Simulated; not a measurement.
# NO+ (singlet): B3LYP, wB97M-V over a scan of the distance N1–O2, 6-31G

Aim: run NO+ (singlet) with these functionals over a scan of the distance N1–O2, and hold them against the top wave-function level at the same points.

Computed with an electronic-structure code, Gaussian basis. Level: 6-31G, all electrons in the functionals.

The runs, in order: B3LYP, wB97M-V, at 0.845 Å; 0.929 Å; 1.054 Å; 1.176 Å; 1.287 Å; 1.427 Å; 1.668 Å; 1.974 Å; 2.345 Å; 2.806 Å; 3.665 Å.

36 further runs of the same task are left out: 11 for a known fault of the program, 16 that didn't finish, 9 set aside as unsound or not needed. Runs told in other sessions of the task aren't counted.

## Step 1: The geometry

The geometry derives from a PBE0/def2-TZVP stationary point (not a proven minimum). One bond is set to the value named and the two fragments are kept rigid.

2 atoms, charge 1, spin multiplicity 1.

Atoms are counted from 1 here; the program's logs count them from 0.

Bond lengths: N1–O2 1.054 Å.

No dispersion term is added; wB97M-V holds VV10 nonlocal correlation. B3LYP takes the VWN-RPA correlation.

The geometry shown and the zero of energy belong to the point 1.054 Å. The yardstick, FCI, and other wave-function levels (R restricted, U unrestricted, valence and pair active spaces) come from earlier runs.

## Step 2: B3LYP, 0.845 Å

File in.yaml:

```yaml
crystal:
  periodic: [false, false, false]
  atoms:
    - {symbol: N, position_ang: [0.000000, 0.000000, 0.000000]}
    - {symbol: O, position_ang: [0.000000, 0.000000, 0.845000]}
basis:
  gaussian: {orbitals: 6-31G}
total_charge: 1
hamiltonian: {xc: {name: B3LYP}}
```

On the command line:

```console
$ dft run in.yaml --threads 1 --pin off --events-out ev --progress --plain --max-ram 2393MiB
```

Log:

```text
Functional definition: B3LYP
  name "B3LYP"
  cite "Stephens, Devlin, Chabalowski & Frisch, J. Phys. Chem. 98, 11623 (1994) doi:10.1021/j100096a001"
  cite "Becke, Phys. Rev. A 38, 3098 (1988) doi:10.1103/PhysRevA.38.3098"
  cite "Lee, Yang & Parr, Phys. Rev. B 37, 785 (1988) doi:10.1103/PhysRevB.37.785"
  cite "Vosko, Wilk & Nusair, Can. J. Phys. 58, 1200 (1980) doi:10.1139/p80-159"
  parameter a0 = 0.2
  parameter ax = 0.72
  parameter ac = 0.81
  exchange = (1 - a0 - ax)*slater_x + ax*b88_x + a0*exact_x
  correlation = (1 - ac)*vwn_rpa_c + ac*lyp_c
213 factors; integrals over basis functions are off by at most 9.3e-5 eV
mean field evaluation 1: about -3510.6906 eV, gradient 4.3e1 eV
mean field evaluation 2: about -3510.1743 eV, gradient 5.1e1 eV
mean field evaluation 4: about -3513.8737 eV, gradient 1.4e-1 eV
mean field evaluation 8: about -3513.8763 eV, gradient 9.0e-4 eV
mean field -3513.87625690 eV, -129.1325706500 hartree, gradient 4.1e-6 eV, S^2 0.000000; 0 other end points of the search recorded, 0 dependent functions left out
reference -3513.87635200 eV, -129.1325741451 hartree; 7, 7 occupied and 11, 11 virtual orbitals, 213 factors
Total energy: -3513.87635200 eV, -129.1325741451 hartree
```

Wall time 0.18 s (1 thread of Arm Neoverse V2, shared host).

## Step 3: B3LYP, 0.929 Å

File in.yaml:

```yaml
crystal:
  periodic: [false, false, false]
  atoms:
    - {symbol: N, position_ang: [0.000000, 0.000000, 0.000000]}
    - {symbol: O, position_ang: [0.000000, 0.000000, 0.929000]}
basis:
  gaussian: {orbitals: 6-31G}
total_charge: 1
hamiltonian: {xc: {name: B3LYP}}
```

Same command.

Log (excerpt; [...] marks lines left out):

```text
Functional definition: B3LYP
  name "B3LYP"
  cite "Stephens, Devlin, Chabalowski & Frisch, J. Phys. Chem. 98, 11623 (1994) doi:10.1021/j100096a001"
  cite "Becke, Phys. Rev. A 38, 3098 (1988) doi:10.1103/PhysRevA.38.3098"
  cite "Lee, Yang & Parr, Phys. Rev. B 37, 785 (1988) doi:10.1103/PhysRevB.37.785"
  cite "Vosko, Wilk & Nusair, Can. J. Phys. 58, 1200 (1980) doi:10.1139/p80-159"
[...]
213 factors; integrals over basis functions are off by at most 7.2e-5 eV
[...]
mean field -3519.66318725 eV, -129.3452364180 hartree, gradient 2.5e-5 eV, S^2 0.000000; 0 other end points of the search recorded, 0 dependent functions left out
reference -3519.66328140 eV, -129.3452398780 hartree; 7, 7 occupied and 11, 11 virtual orbitals, 213 factors
Total energy: -3519.66328140 eV, -129.3452398780 hartree
```

Wall time 0.18 s (1 thread of Arm Neoverse V2, shared host).

## Step 4: B3LYP, 1.054 Å

File in.yaml:

```yaml
crystal:
  periodic: [false, false, false]
  atoms:
    - {symbol: N, position_ang: [0.000000, 0.000000, 0.000000]}
    - {symbol: O, position_ang: [0.000000, 0.000000, 1.053700]}
basis:
  gaussian: {orbitals: 6-31G}
total_charge: 1
hamiltonian: {xc: {name: B3LYP}}
```

The command is unchanged.

Log (excerpt; [...] marks lines left out):

```text
Functional definition: B3LYP
  name "B3LYP"
  cite "Stephens, Devlin, Chabalowski & Frisch, J. Phys. Chem. 98, 11623 (1994) doi:10.1021/j100096a001"
  cite "Becke, Phys. Rev. A 38, 3098 (1988) doi:10.1103/PhysRevA.38.3098"
  cite "Lee, Yang & Parr, Phys. Rev. B 37, 785 (1988) doi:10.1103/PhysRevB.37.785"
  cite "Vosko, Wilk & Nusair, Can. J. Phys. 58, 1200 (1980) doi:10.1139/p80-159"
[...]
212 factors; integrals over basis functions are off by at most 1.2e-4 eV
[...]
mean field -3522.49050436 eV, -129.4491384053 hartree, gradient 2.9e-5 eV, S^2 0.000000; 0 other end points of the search recorded, 0 dependent functions left out
reference -3522.49059606 eV, -129.4491417755 hartree; 7, 7 occupied and 11, 11 virtual orbitals, 212 factors
Total energy: -3522.49059606 eV, -129.4491417755 hartree
```

It took 0.18 s on 1 thread of Arm Neoverse V2, shared host.

## Step 5: B3LYP, 1.176 Å

File in.yaml:

```yaml
crystal:
  periodic: [false, false, false]
  atoms:
    - {symbol: N, position_ang: [0.000000, 0.000000, 0.000000]}
    - {symbol: O, position_ang: [0.000000, 0.000000, 1.176000]}
basis:
  gaussian: {orbitals: 6-31G}
total_charge: 1
magnetization: {spin_polarized: true, initial_magnetization: 0}
hamiltonian: {xc: {name: B3LYP}}
```

Launched as before.

Log (excerpt; [...] marks lines left out):

```text
Functional definition: B3LYP
  name "B3LYP"
  cite "Stephens, Devlin, Chabalowski & Frisch, J. Phys. Chem. 98, 11623 (1994) doi:10.1021/j100096a001"
  cite "Becke, Phys. Rev. A 38, 3098 (1988) doi:10.1103/PhysRevA.38.3098"
  cite "Lee, Yang & Parr, Phys. Rev. B 37, 785 (1988) doi:10.1103/PhysRevB.37.785"
  cite "Vosko, Wilk & Nusair, Can. J. Phys. 58, 1200 (1980) doi:10.1139/p80-159"
[...]
212 factors; integrals over basis functions are off by at most 8.5e-5 eV
[...]
mean field -3522.16104570 eV, -129.4370310228 hartree, gradient 3.5e-5 eV, S^2 0.000000; 0 other end points of the search recorded, 0 dependent functions left out
reference -3522.16113467 eV, -129.4370342926 hartree; 7, 7 occupied and 11, 11 virtual orbitals, 212 factors
Total energy: -3522.16113467 eV, -129.4370342926 hartree
```

Wall time 0.27 s (1 thread of Arm Neoverse V2, shared host).

From the report: ⟨S²⟩ of the determinant 0.000 (pure singlet: 0.00).

From 1.054 Å: +31.8 kJ/mol.

## Step 6: B3LYP, 1.287 Å

Changes to in.yaml since step 5:

```diff
@@ -4,3 +4,3 @@
     - {symbol: N, position_ang: [0.000000, 0.000000, 0.000000]}
-    - {symbol: O, position_ang: [0.000000, 0.000000, 1.176000]}
+    - {symbol: O, position_ang: [0.000000, 0.000000, 1.287000]}
 basis:
```

Same command.

Log (excerpt; [...] marks lines left out):

```text
Functional definition: B3LYP
  name "B3LYP"
  cite "Stephens, Devlin, Chabalowski & Frisch, J. Phys. Chem. 98, 11623 (1994) doi:10.1021/j100096a001"
  cite "Becke, Phys. Rev. A 38, 3098 (1988) doi:10.1103/PhysRevA.38.3098"
  cite "Lee, Yang & Parr, Phys. Rev. B 37, 785 (1988) doi:10.1103/PhysRevB.37.785"
  cite "Vosko, Wilk & Nusair, Can. J. Phys. 58, 1200 (1980) doi:10.1139/p80-159"
[...]
212 factors; integrals over basis functions are off by at most 9.0e-5 eV
[...]
mean field -3520.86326704 eV, -129.3893385370 hartree, gradient 3.5e-5 eV, S^2 0.000000; 1 other end points of the search recorded, 0 dependent functions left out
reference -3520.86335379 eV, -129.3893417250 hartree; 7, 7 occupied and 11, 11 virtual orbitals, 212 factors
Total energy: -3520.86335379 eV, -129.3893417250 hartree
```

It took 0.3 s on 1 thread of Arm Neoverse V2, shared host.

From the report: ⟨S²⟩ of the determinant 0.000 (pure singlet: 0.00).

From 1.054 Å: +157.0 kJ/mol.

## Step 7: B3LYP, 1.427 Å

Changes to in.yaml since step 6:

```diff
@@ -4,3 +4,3 @@
     - {symbol: N, position_ang: [0.000000, 0.000000, 0.000000]}
-    - {symbol: O, position_ang: [0.000000, 0.000000, 1.287000]}
+    - {symbol: O, position_ang: [0.000000, 0.000000, 1.427000]}
 basis:
```

Same command.

Log (excerpt; [...] marks lines left out):

```text
Functional definition: B3LYP
  name "B3LYP"
  cite "Stephens, Devlin, Chabalowski & Frisch, J. Phys. Chem. 98, 11623 (1994) doi:10.1021/j100096a001"
  cite "Becke, Phys. Rev. A 38, 3098 (1988) doi:10.1103/PhysRevA.38.3098"
  cite "Lee, Yang & Parr, Phys. Rev. B 37, 785 (1988) doi:10.1103/PhysRevB.37.785"
  cite "Vosko, Wilk & Nusair, Can. J. Phys. 58, 1200 (1980) doi:10.1139/p80-159"
[...]
210 factors; integrals over basis functions are off by at most 9.3e-5 eV
[...]
mean field -3519.07262187 eV, -129.3235335408 hartree, gradient 1.7e-5 eV, S^2 0.588234; 4 other end points of the search recorded, 0 dependent functions left out
reference -3519.07270797 eV, -129.3235367047 hartree; 7, 7 occupied and 11, 11 virtual orbitals, 210 factors
Total energy: -3519.07270797 eV, -129.3235367047 hartree
```

It took 1.1 s on 1 thread of Arm Neoverse V2, shared host.

From the report: ⟨S²⟩ of the determinant 0.588 (pure singlet: 0.00). The determinant of B3LYP (⟨S²⟩ 0.59) is far from a pure spin state, so its energy mixes those of several spin states; that is harmless only where they are near-degenerate.

From 1.054 Å: +329.8 kJ/mol.

## Step 8: B3LYP, 1.668 Å

Changes to in.yaml since step 7:

```diff
@@ -4,3 +4,3 @@
     - {symbol: N, position_ang: [0.000000, 0.000000, 0.000000]}
-    - {symbol: O, position_ang: [0.000000, 0.000000, 1.427000]}
+    - {symbol: O, position_ang: [0.000000, 0.000000, 1.668000]}
 basis:
```

The command is unchanged.

Log (excerpt; [...] marks lines left out):

```text
Functional definition: B3LYP
  name "B3LYP"
  cite "Stephens, Devlin, Chabalowski & Frisch, J. Phys. Chem. 98, 11623 (1994) doi:10.1021/j100096a001"
  cite "Becke, Phys. Rev. A 38, 3098 (1988) doi:10.1103/PhysRevA.38.3098"
  cite "Lee, Yang & Parr, Phys. Rev. B 37, 785 (1988) doi:10.1103/PhysRevB.37.785"
  cite "Vosko, Wilk & Nusair, Can. J. Phys. 58, 1200 (1980) doi:10.1139/p80-159"
[...]
208 factors; integrals over basis functions are off by at most 9.7e-5 eV
[...]
mean field -3517.37197386 eV, -129.2610358789 hartree, gradient 3.5e-5 eV, S^2 1.557021; 2 other end points of the search recorded, 0 dependent functions left out
reference -3517.37206579 eV, -129.2610392575 hartree; 7, 7 occupied and 11, 11 virtual orbitals, 208 factors
Total energy: -3517.37206579 eV, -129.2610392575 hartree
```

Run time: 0.75 s. Hardware: 1 thread of Arm Neoverse V2, shared host.

From the report: ⟨S²⟩ of the determinant 1.557 (pure singlet: 0.00). The determinant of B3LYP (⟨S²⟩ 1.56) is far from a pure spin state, so its energy mixes those of several spin states; that is harmless only where they are near-degenerate.

From 1.054 Å: +493.9 kJ/mol.

## Step 9: B3LYP, 1.974 Å

Changes to in.yaml since step 8:

```diff
@@ -4,3 +4,3 @@
     - {symbol: N, position_ang: [0.000000, 0.000000, 0.000000]}
-    - {symbol: O, position_ang: [0.000000, 0.000000, 1.668000]}
+    - {symbol: O, position_ang: [0.000000, 0.000000, 1.974000]}
 basis:
```

The command is unchanged.

Log (excerpt; [...] marks lines left out):

```text
Functional definition: B3LYP
  name "B3LYP"
  cite "Stephens, Devlin, Chabalowski & Frisch, J. Phys. Chem. 98, 11623 (1994) doi:10.1021/j100096a001"
  cite "Becke, Phys. Rev. A 38, 3098 (1988) doi:10.1103/PhysRevA.38.3098"
  cite "Lee, Yang & Parr, Phys. Rev. B 37, 785 (1988) doi:10.1103/PhysRevB.37.785"
  cite "Vosko, Wilk & Nusair, Can. J. Phys. 58, 1200 (1980) doi:10.1139/p80-159"
[...]
207 factors; integrals over basis functions are off by at most 1.7e-4 eV
[...]
mean field -3516.51560768 eV, -129.2295650024 hartree, gradient 1.3e-5 eV, S^2 2.143377; 1 other end points of the search recorded, 0 dependent functions left out
reference -3516.51570791 eV, -129.2295686857 hartree; 7, 7 occupied and 11, 11 virtual orbitals, 207 factors
Total energy: -3516.51570791 eV, -129.2295686857 hartree
```

It took 0.6 s on 1 thread of Arm Neoverse V2, shared host.

From the report: ⟨S²⟩ of the determinant 2.143 (pure singlet: 0.00). The determinant of B3LYP (⟨S²⟩ 2.14) is far from a pure spin state, so its energy mixes those of several spin states; that is harmless only where they are near-degenerate.

From 1.054 Å: +576.5 kJ/mol.

## Step 10: B3LYP, 2.345 Å

Changes to in.yaml since step 9:

```diff
@@ -4,3 +4,3 @@
     - {symbol: N, position_ang: [0.000000, 0.000000, 0.000000]}
-    - {symbol: O, position_ang: [0.000000, 0.000000, 1.974000]}
+    - {symbol: O, position_ang: [0.000000, 0.000000, 2.345000]}
 basis:
```

Launched as before.

Log (excerpt; [...] marks lines left out):

```text
Functional definition: B3LYP
  name "B3LYP"
  cite "Stephens, Devlin, Chabalowski & Frisch, J. Phys. Chem. 98, 11623 (1994) doi:10.1021/j100096a001"
  cite "Becke, Phys. Rev. A 38, 3098 (1988) doi:10.1103/PhysRevA.38.3098"
  cite "Lee, Yang & Parr, Phys. Rev. B 37, 785 (1988) doi:10.1103/PhysRevB.37.785"
  cite "Vosko, Wilk & Nusair, Can. J. Phys. 58, 1200 (1980) doi:10.1139/p80-159"
[...]
207 factors; integrals over basis functions are off by at most 2.6e-4 eV
[...]
mean field -3515.98287451 eV, -129.2099874195 hartree, gradient 1.5e-5 eV, S^2 2.387396; 3 other end points of the search recorded, 0 dependent functions left out
reference -3515.98297931 eV, -129.2099912709 hartree; 7, 7 occupied and 11, 11 virtual orbitals, 207 factors
Total energy: -3515.98297931 eV, -129.2099912709 hartree
```

Run time: 0.66 s. Hardware: 1 thread of Arm Neoverse V2, shared host.

From the report: ⟨S²⟩ of the determinant 2.387 (pure singlet: 0.00). The determinant of B3LYP (⟨S²⟩ 2.39) is far from a pure spin state, so its energy mixes those of several spin states; that is harmless only where they are near-degenerate.

From 1.054 Å: +627.9 kJ/mol.

## Step 11: B3LYP, 2.806 Å

Changes to in.yaml since step 10:

```diff
@@ -4,3 +4,3 @@
     - {symbol: N, position_ang: [0.000000, 0.000000, 0.000000]}
-    - {symbol: O, position_ang: [0.000000, 0.000000, 2.345000]}
+    - {symbol: O, position_ang: [0.000000, 0.000000, 2.806000]}
 basis:
```

Same command.

Log (excerpt; [...] marks lines left out):

```text
Functional definition: B3LYP
  name "B3LYP"
  cite "Stephens, Devlin, Chabalowski & Frisch, J. Phys. Chem. 98, 11623 (1994) doi:10.1021/j100096a001"
  cite "Becke, Phys. Rev. A 38, 3098 (1988) doi:10.1103/PhysRevA.38.3098"
  cite "Lee, Yang & Parr, Phys. Rev. B 37, 785 (1988) doi:10.1103/PhysRevB.37.785"
  cite "Vosko, Wilk & Nusair, Can. J. Phys. 58, 1200 (1980) doi:10.1139/p80-159"
[...]
207 factors; integrals over basis functions are off by at most 2.9e-4 eV
[...]
mean field -3515.59872142 eV, -129.1958700539 hartree, gradient 3.0e-6 eV, S^2 2.488872; 4 other end points of the search recorded, 0 dependent functions left out
reference -3515.59883238 eV, -129.1958741315 hartree; 7, 7 occupied and 11, 11 virtual orbitals, 207 factors
Total energy: -3515.59883238 eV, -129.1958741315 hartree
```

It took 0.75 s on 1 thread of Arm Neoverse V2, shared host.

From the report: ⟨S²⟩ of the determinant 2.489 (pure singlet: 0.00). The determinant of B3LYP (⟨S²⟩ 2.49) is far from a pure spin state, so its energy mixes those of several spin states; that is harmless only where they are near-degenerate.

From 1.054 Å: +665.0 kJ/mol.

## Step 12: B3LYP, 3.665 Å

Changes to in.yaml since step 11:

```diff
@@ -4,3 +4,3 @@
     - {symbol: N, position_ang: [0.000000, 0.000000, 0.000000]}
-    - {symbol: O, position_ang: [0.000000, 0.000000, 2.806000]}
+    - {symbol: O, position_ang: [0.000000, 0.000000, 3.665000]}
 basis:
```

The command is unchanged.

Log (excerpt; [...] marks lines left out):

```text
Functional definition: B3LYP
  name "B3LYP"
  cite "Stephens, Devlin, Chabalowski & Frisch, J. Phys. Chem. 98, 11623 (1994) doi:10.1021/j100096a001"
  cite "Becke, Phys. Rev. A 38, 3098 (1988) doi:10.1103/PhysRevA.38.3098"
  cite "Lee, Yang & Parr, Phys. Rev. B 37, 785 (1988) doi:10.1103/PhysRevB.37.785"
  cite "Vosko, Wilk & Nusair, Can. J. Phys. 58, 1200 (1980) doi:10.1139/p80-159"
[...]
207 factors; integrals over basis functions are off by at most 3.4e-4 eV
[...]
mean field -3515.39153113 eV, -129.1882559509 hartree, gradient 3.3e-6 eV, S^2 2.538798; 7 other end points of the search recorded, 0 dependent functions left out
reference -3515.39165358 eV, -129.1882604509 hartree; 7, 7 occupied and 11, 11 virtual orbitals, 207 factors
Total energy: -3515.39165358 eV, -129.1882604509 hartree
```

It took 1.9 s on 1 thread of Arm Neoverse V2, shared host.

From the report: ⟨S²⟩ of the determinant 2.539 (pure singlet: 0.00). The determinant of B3LYP (⟨S²⟩ 2.54) is far from a pure spin state, so its energy mixes those of several spin states; that is harmless only where they are near-degenerate.

From 1.054 Å: +684.9 kJ/mol.

## Step 13: wB97M-V, 0.845 Å

File in.yaml:

```yaml
crystal:
  periodic: [false, false, false]
  atoms:
    - {symbol: N, position_ang: [0.000000, 0.000000, 0.000000]}
    - {symbol: O, position_ang: [0.000000, 0.000000, 0.845000]}
basis:
  gaussian: {orbitals: 6-31G}
total_charge: 1
hamiltonian: {xc: {name: wB97M-V}}
output: {orbitals: {seedname: orbitals}}
```

Same command.

Log (excerpt; [...] marks lines left out):

```text
Functional definition: wB97M-V
  name "wB97M-V"
  cite "Mardirossian & Head-Gordon, J. Chem. Phys. 144, 214110 (2016) doi:10.1063/1.4952647"
  cite "Becke, J. Chem. Phys. 107, 8554 (1997) doi:10.1063/1.475007"
  cite "Vydrov & Van Voorhis, J. Chem. Phys. 133, 244103 (2010) doi:10.1063/1.3521275"
  # Of w^i u^j: cxij and so on, Table III.
[...]
  gx(w, u) = 1 - cx + cx01*u + cx10*w
  gss(w, u) = css00 + css04*u^4 + css10*w + css20*w^2 + css43*w^4*u^3
  gos(w, u) = cos00 + cos10*w + (cos20 + cos21*u)*w^2 + (cos60 + cos61*u)*w^6
[...]
      + integral(e_c_pw_mod_opposite_spin*gos(b97_w_opposite, b97_u_opposite)) + vv10(b, c)
213 factors; integrals over basis functions are off by at most 9.3e-5 eV
78 factors; integrals over basis functions are off by at most 2.5e-6 eV
[...]
mean field -3513.36635608 eV, -129.1138321405 hartree, gradient 1.1e-5 eV, S^2 0.000000; 0 other end points of the search recorded, 0 dependent functions left out
reference -3513.36636580 eV, -129.1138324978 hartree; 7, 7 occupied and 11, 11 virtual orbitals, 213 factors
Total energy: -3513.36636580 eV, -129.1138324978 hartree
```

Wall time 0.63 s (1 thread of Arm Neoverse V2, shared host).

## Step 14: wB97M-V, 0.929 Å

File in.yaml:

```yaml
crystal:
  periodic: [false, false, false]
  atoms:
    - {symbol: N, position_ang: [0.000000, 0.000000, 0.000000]}
    - {symbol: O, position_ang: [0.000000, 0.000000, 0.929000]}
basis:
  gaussian: {orbitals: 6-31G}
total_charge: 1
hamiltonian: {xc: {name: wB97M-V}}
output: {forces: true, orbitals: {seedname: orbitals}}
```

Same command.

Log (excerpt; [...] marks lines left out):

```text
Functional definition: wB97M-V
  name "wB97M-V"
  cite "Mardirossian & Head-Gordon, J. Chem. Phys. 144, 214110 (2016) doi:10.1063/1.4952647"
  cite "Becke, J. Chem. Phys. 107, 8554 (1997) doi:10.1063/1.475007"
  cite "Vydrov & Van Voorhis, J. Chem. Phys. 133, 244103 (2010) doi:10.1063/1.3521275"
  # Of w^i u^j: cxij and so on, Table III.
[...]
  gx(w, u) = 1 - cx + cx01*u + cx10*w
  gss(w, u) = css00 + css04*u^4 + css10*w + css20*w^2 + css43*w^4*u^3
  gos(w, u) = cos00 + cos10*w + (cos20 + cos21*u)*w^2 + (cos60 + cos61*u)*w^6
[...]
      + integral(e_c_pw_mod_opposite_spin*gos(b97_w_opposite, b97_u_opposite)) + vv10(b, c)
213 factors; integrals over basis functions are off by at most 7.2e-5 eV
78 factors; integrals over basis functions are off by at most 2.7e-6 eV
[...]
mean field -3519.14287945 eV, -129.3261154592 hartree, gradient 2.9e-5 eV, S^2 0.000000; 0 other end points of the search recorded, 0 dependent functions left out
[...]
reference -3519.14288935 eV, -129.3261158229 hartree; 7, 7 occupied and 11, 11 virtual orbitals, 213 factors
Total energy: -3519.14288935 eV, -129.3261158229 hartree
Atom 0 at     0.000000     0.000000     0.000000 Å, force     0.000000     0.000000   -44.727552 eV/Å
Atom 1 at     0.000000     0.000000     0.929000 Å, force     0.000000    -0.000000    44.727552 eV/Å
Dipole moment:     0.000000    -0.000000    -0.041422 e Å
```

It took 0.72 s on 1 thread of Arm Neoverse V2, shared host.

## Step 15: wB97M-V, 1.054 Å

Changes to in.yaml since step 14:

```diff
@@ -4,3 +4,3 @@
     - {symbol: N, position_ang: [0.000000, 0.000000, 0.000000]}
-    - {symbol: O, position_ang: [0.000000, 0.000000, 0.929000]}
+    - {symbol: O, position_ang: [0.000000, 0.000000, 1.053700]}
 basis:
```

The command is unchanged.

Log (excerpt; [...] marks lines left out):

```text
Functional definition: wB97M-V
  name "wB97M-V"
  cite "Mardirossian & Head-Gordon, J. Chem. Phys. 144, 214110 (2016) doi:10.1063/1.4952647"
  cite "Becke, J. Chem. Phys. 107, 8554 (1997) doi:10.1063/1.475007"
  cite "Vydrov & Van Voorhis, J. Chem. Phys. 133, 244103 (2010) doi:10.1063/1.3521275"
  # Of w^i u^j: cxij and so on, Table III.
[...]
  gx(w, u) = 1 - cx + cx01*u + cx10*w
  gss(w, u) = css00 + css04*u^4 + css10*w + css20*w^2 + css43*w^4*u^3
  gos(w, u) = cos00 + cos10*w + (cos20 + cos21*u)*w^2 + (cos60 + cos61*u)*w^6
[...]
      + integral(e_c_pw_mod_opposite_spin*gos(b97_w_opposite, b97_u_opposite)) + vv10(b, c)
212 factors; integrals over basis functions are off by at most 1.2e-4 eV
78 factors; integrals over basis functions are off by at most 2.8e-6 eV
[...]
mean field -3521.92157398 eV, -129.4282305996 hartree, gradient 3.3e-5 eV, S^2 0.000000; 0 other end points of the search recorded, 0 dependent functions left out
[...]
reference -3521.92158411 eV, -129.4282309717 hartree; 7, 7 occupied and 11, 11 virtual orbitals, 212 factors
Total energy: -3521.92158411 eV, -129.4282309717 hartree
Atom 0 at     0.000000     0.000000     0.000000 Å, force     0.000000    -0.000000    -5.501762 eV/Å
Atom 1 at     0.000000     0.000000     1.053700 Å, force    -0.000000     0.000000     5.501762 eV/Å
Dipole moment:     0.000000     0.000000    -0.106506 e Å
```

It took 0.75 s on 1 thread of Arm Neoverse V2, shared host.

[end of part 1 of 2]
